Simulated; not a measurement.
In plane-wave PAW PBE+D3(BJ), SnS in the orthorhombic phase (Pnma; Sn on 4c, S on 4c) relaxes to a = 11.159 Å, b = 4.000 Å, c = 4.262 Å. Sn has 3 nearest neighbours from 2.64 Å (trigonal pyramidal); S has 3 nearest neighbours from 2.64 Å (trigonal pyramidal). Its formation energy from the elements is -0.52 eV/atom, with no fitted shifts.

It is gapped at this level: 0.65 eV (indirect). Gap from PBE+D3(BJ) with spin–orbit coupling: 0.63 eV. Electrons at the band edge weigh 0.093, 0.18, 0.81 mₑ (principal values). The hole mass is 0.17, 0.17, 1.9 mₑ (principal values).

The bulk modulus is 342 kbar.

Measured, for comparison: gap (eV) 1.08 [compiled measured gap; temperature not stated; as given in Manish Kothakonda, Aaron D. Kaplan, Eric B. Isaacs et al., ACS Materials Au (2022), arXiv:2208.02841] against 0.65 (0.63 with spin–orbit coupling). The calculation is for a static lattice.

The cell was relaxed with PBE+D3(BJ) under the symmetry of its start. The references are the lowest solids computed at this level, not always the standard phases. Scalar-relativistic: spin–orbit coupling is off unless named, which matters more the heavier the elements.

Potentials: the earlier of the program's two PAW sets.
